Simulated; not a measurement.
YN (rock salt, Fm-3m) is relaxed with the unnamed program at the r²SCAN level (PAW). What lattice parameters of the conventional cell result?

a = 4.896 Å.

Is it a metal or does it have a gap at this level?

A gap of 0.58 eV, indirect.

Measured, for comparison: a (Å) 4.877 [temperature not stated; as given in G. Soto, M.G. Moreno-Armenta, A. Reyes-Serrato, Computational Materials Science (2007), arXiv:cond-mat/0703568] against 4.896. The calculation is for a static lattice.

The r²SCAN relaxation kept the symmetry of its start. The run is not spin-polarised. Spin–orbit coupling is left out wherever it is not named.

Potentials: the later of the program's two PAW sets.
